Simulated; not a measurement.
# Si2+ (quartet): wave-function methods side by side at distance Si1–Si2 = 2.824 Å, cc-pVDZ, part 2 of 2

Gaussian basis; cc-pVDZ, core rule «outside noble gas», up to 10 orbitals frozen. The steps go on from the part before.

## 11. CASSCF and NEVPT2, 5 electrons in 5 orbitals

The input, in.yaml:

```yaml
crystal:
  periodic: [false, false, false]
  atoms:
    - {symbol: Si, position_ang: [0.000000, 0.000000, 0.000000]}
    - {symbol: Si, position_ang: [0.000000, 0.000000, 2.824000]}
basis:
  gaussian: {orbitals: cc-pVDZ}
total_charge: 1
magnetization: {spin_polarized: false, initial_magnetization: 3}
correlation: {method: sc_nevpt2, electrons: outside_noble_gas, active_space: {window: {electrons: 5, orbitals: 5}}}
```

The run is started by

```
> dft run in.yaml --threads 1 --pin off --events-out ev --progress --plain --max-ram 2393MiB
```

The log of the run, shortened:

```text
Functional definition: HF
  name "HF"
  cite "Fock, Z. Phys. 61, 126 (1930) doi:10.1007/BF01340294"
  parent pbe
[...]
370 factors; integrals over basis functions are off by at most 1.2e-3 eV
[...]
mean field -15713.85452537 eV, -577.4735025741 hartree, gradient 4.2e-6 eV, S^2 3.750000; 9 other end points of the search recorded, 0 dependent functions left out
reference -15713.42600772 eV, -577.4577548410 hartree; 15, 12 occupied and 21, 24 virtual orbitals, 370 factors
state -15714.24827348 eV, -577.4879725504 hartree
state -15714.24827348 eV, -577.4879725504 hartree; corrected -15716.70409538 eV, -577.5782223406 hartree
Total energy: -15716.70409538 eV, -577.5782223406 hartree
```

It took 3.5 s on 1 thread of Arm Neoverse V2, shared host.

From the report: 12 determinants; active occupations 1.96, 1.00, 1.00, 1.00, 0.05.

## 12. CASSCF and MRCISD+Q, 7 electrons in 8 orbitals

in.yaml, as its differences from that of step 11:

```diff
@@ -9,2 +9,2 @@
 magnetization: {spin_polarized: false, initial_magnetization: 3}
-correlation: {method: sc_nevpt2, electrons: outside_noble_gas, active_space: {window: {electrons: 5, orbitals: 5}}}
+correlation: {method: fic_mrcisd_q, electrons: outside_noble_gas, active_space: {window: {electrons: 7, orbitals: 8}, shells: [{species: Si, l: s, shell: 3}, {species: Si, l: p, shell: 3}]}}
```

The command is unchanged.

The log of the run, shortened:

```text
Functional definition: HF
  name "HF"
  cite "Fock, Z. Phys. 61, 126 (1930) doi:10.1007/BF01340294"
  parent pbe
[...]
660 factors; integrals over basis functions are off by at most 2.4e-7 eV
[...]
mean field -15713.85456293 eV, -577.4735039544 hartree, gradient 4.2e-6 eV, S^2 3.750000; 12 other end points of the search recorded, 0 dependent functions left out
reference -15713.85456293 eV, -577.4735039544 hartree; 15, 12 occupied and 21, 24 virtual orbitals, 660 factors
state -15715.57438855 eV, -577.5367063803 hartree
contracted CI cycle   1: correlation 0.00000000 eV, 0.0000000000 hartree, residual 8.90e0 eV
contracted CI cycle   2: correlation -2.29023355 eV, -0.0841645306 hartree, residual 1.81e0 eV
contracted CI cycle   3: correlation -2.36452223 eV, -0.0868945891 hartree, residual 3.32e-1 eV
contracted CI cycle   4: correlation -2.36703966 eV, -0.0869871030 hartree, residual 5.66e-2 eV
contracted CI cycle   5: correlation -2.36711052 eV, -0.0869897072 hartree, residual 1.13e-2 eV
contracted CI cycle   6: correlation -2.36711338 eV, -0.0869898122 hartree, residual 2.18e-3 eV
contracted CI cycle   7: correlation -2.36711349 eV, -0.0869898161 hartree, residual 4.72e-4 eV
state -15715.57438855 eV, -577.5367063803 hartree; corrected -15718.11840271 eV, -577.6301971762 hartree
Total energy: -15718.11840271 eV, -577.6301971762 hartree
Checks for a lower state left out: starts, orbital_swaps
```

Wall time 2.8 s (1 thread of Arm Neoverse V2, shared host).

From the report: 200 determinants; active occupations 1.97, 1.92, 0.99, 0.93, 0.93, 0.10, 0.10, 0.05.

## 13. CASSCF and NEVPT2, 7 electrons in 8 orbitals

The input, in.yaml:

```yaml
crystal:
  periodic: [false, false, false]
  atoms:
    - {symbol: Si, position_ang: [0.000000, 0.000000, 0.000000]}
    - {symbol: Si, position_ang: [0.000000, 0.000000, 2.824000]}
basis:
  gaussian: {orbitals: cc-pVDZ}
total_charge: 1
magnetization: {spin_polarized: false, initial_magnetization: 3}
correlation: {method: sc_nevpt2, electrons: outside_noble_gas, active_space: {window: {electrons: 7, orbitals: 8}, shells: [{species: Si, l: s, shell: 3}, {species: Si, l: p, shell: 3}]}}
```

Launched as before.

The log of the run, shortened:

```text
Functional definition: HF
  name "HF"
  cite "Fock, Z. Phys. 61, 126 (1930) doi:10.1007/BF01340294"
  parent pbe
[...]
660 factors; integrals over basis functions are off by at most 2.4e-7 eV
[...]
mean field -15713.85456293 eV, -577.4735039544 hartree, gradient 4.2e-6 eV, S^2 3.750000; 12 other end points of the search recorded, 0 dependent functions left out
reference -15713.85456293 eV, -577.4735039544 hartree; 15, 12 occupied and 21, 24 virtual orbitals, 660 factors
state -15715.57438855 eV, -577.5367063803 hartree
state -15715.57438855 eV, -577.5367063803 hartree; corrected -15717.49584804 eV, -577.6073187142 hartree
Total energy: -15717.49584804 eV, -577.6073187142 hartree
Checks for a lower state left out: starts, orbital_swaps
```

Run time: 2 s. Hardware: 1 thread of Arm Neoverse V2, shared host.

From the report: 200 determinants; active occupations 1.97, 1.92, 0.99, 0.93, 0.93, 0.10, 0.10, 0.05.

## 14. Full CI

The input, in.yaml:

```yaml
crystal:
  periodic: [false, false, false]
  atoms:
    - {symbol: Si, position_ang: [0.000000, 0.000000, 0.000000]}
    - {symbol: Si, position_ang: [0.000000, 0.000000, 2.824000]}
basis:
  gaussian: {orbitals: cc-pVDZ}
total_charge: 1
magnetization: {spin_polarized: false, initial_magnetization: 3}
correlation: {method: fci, electrons: outside_noble_gas}
```

Same command.

The log of the run, shortened:

```text
Functional definition: HF
  name "HF"
  cite "Fock, Z. Phys. 61, 126 (1930) doi:10.1007/BF01340294"
  parent pbe
[...]
660 factors; integrals over basis functions are off by at most 2.4e-7 eV
[...]
mean field -15713.85456293 eV, -577.4735039544 hartree, gradient 4.2e-6 eV, S^2 3.750000; 12 other end points of the search recorded, 0 dependent functions left out
[...]
determinant -15713.42607128 eV, -577.4577571768 hartree, with singles and doubles -15717.68807003 eV, -577.6143827418 hartree
determinant -15713.38636712 eV, -577.4562980757 hartree, with singles and doubles -15716.98409779 eV, -577.5885122393 hartree
10 core orbitals not correlated: weight in the atoms' cores, before any rotation towards them, 1.000 or more for the frozen orbitals, at most 0.000 for the correlated occupied ones
reference -15713.42607128 eV, -577.4577571768 hartree; 5, 2 occupied and 21, 24 virtual orbitals, 660 factors
state -15718.09324567 eV, -577.6292726722 hartree
Total energy: -15718.09324567 eV, -577.6292726722 hartree
```

Run time: 2.3 min. Hardware: 1 thread of Arm Neoverse V2, shared host; peak memory 0.57 GiB.

From the report: 2,676,090 determinants, symmetry B1g.

## 15. Natural occupations

Natural occupations of the FCI state about the gap (report; correlated orbitals 1 to 10): 1.928, 1.888, 0.972, 0.902, 0.902, 0.124, 0.124, 0.060, 0.012, 0.012. The count of effectively unpaired electrons, Σ n²(2 − n)², is 3.15; a single determinant of this spin has 3.

## 16. Misses and costs

The yardstick is full CI for this spin, exact in this basis with these frozen cores. Rows without a time come out of other runs: HF, MP2 and CCSD of CCSD(T), CCSDT of CCSDT(Q), CASSCF and MRCISD of the multireference runs. The times of RCCSD(T), UCCSD(T) include forces.

Differences are taken before rounding.

```
          method  energy from the lowest RHF (kcal/mol)  from FCI (kcal/mol)     time
            RMP2                                 -68.43               +29.32         
            UMP2                                 -67.61               +30.13         
            CISD                                 -83.45               +14.30    1.3 s
           RCCSD                                 -88.39                +9.36         
           UCCSD                                 -88.51                +9.23         
        RCCSD(T)                                 -95.10                +2.65    3.4 s
        UCCSD(T)                                 -95.16                +2.59    3.1 s
         BCCD(T)                                 -95.04                +2.70    2.6 s
          RCCSDT                                 -96.90                +0.85         
          UCCSDT                                 -96.93                +0.81         
          CISDTQ                                 -97.15                +0.59     34 s
       RCCSDT(Q)                                 -97.60                +0.15    6.5 s
       UCCSDT(Q)                                 -97.62                +0.13    6.5 s
     CASSCF pair                                  -9.08               +88.67         
     NEVPT2 pair                                 -65.71               +32.03    3.5 s
     MRCISD pair                                 -82.67               +15.08         
   MRCISD+Q pair                                 -92.12                +5.63    3.8 s
  CASSCF valence                                 -39.66               +58.09         
  NEVPT2 valence                                 -83.97               +13.78      2 s
  MRCISD valence                                 -94.25                +3.50         
MRCISD+Q valence                                 -98.33                -0.58    2.8 s
             FCI                                 -97.75                    0  2.3 min
```

Among the levels timed on like hardware and quicker than the yardstick, those that no quicker one beats, quickest first: CISD (1.3 s, +14.30 kcal/mol); NEVPT2 valence (2 s, +13.78 kcal/mol); BCCD(T) (2.6 s, +2.70 kcal/mol); MRCISD+Q valence (2.8 s, -0.58 kcal/mol); UCCSDT(Q) (6.5 s, +0.13 kcal/mol).

Left out of the table: RHF, UHF (another determinant or state than the rows shown).

The program flags RCCSD(T), UCCSD(T), BCCD(T), RCCSDT(Q), UCCSDT(Q) as in doubt (see the logs), so those rows may rest on another solution; read them beside their warnings.

## 17. What came out

This closing draws on all 2 parts.

| quantity | value |
| --- | --- |
| FCI below the RHF energy | -4.2387 eV |
| RMP2 from FCI | +29.32 kcal/mol |
| UMP2 from FCI | +30.13 kcal/mol |
| RCCSD from FCI | +9.36 kcal/mol |
| RCCSD(T) from FCI | +2.65 kcal/mol |
| UCCSD(T) from FCI | +2.59 kcal/mol |
| RCCSDT(Q) from FCI | +0.15 kcal/mol |
| UCCSDT(Q) from FCI | +0.13 kcal/mol |
| NEVPT2 pair from FCI | +32.03 kcal/mol |
| MRCISD+Q pair from FCI | +5.63 kcal/mol |
| NEVPT2 valence from FCI | +13.78 kcal/mol |
| levels within 1 kcal/mol (43 meV) | RCCSDT, UCCSDT, CISDTQ, RCCSDT(Q), UCCSDT(Q), MRCISD+Q valence |
| T1 diagnostic | 0.026 |
| effectively unpaired electrons | 3.15 |

RCCSD(T) lands +2.65 kcal/mol from the yardstick (2.7 % of the correlation energy). MRCISD+Q valence falls below full CI: the +Q correction isn't variational, and the cores differ from full CI's. One determinant dominates. Of the multireference levels listed MRCISD+Q valence comes nearest in total energy (-0.58 kcal/mol), which doesn't show that its space is the better one. Coupled cluster took another determinant than the lowest Hartree-Fock one. These misses are within one basis, not against nature; the frozen cores of restricted and unrestricted runs differ, which can shift their rows.

UCCSDT(Q) reaches 0.13 kcal/mol from the reference in 6.5 s, where FCI took 2.3 min; the quickest level in the cost chart, CISD, takes 1.3 s and misses by 14.30 kcal/mol.
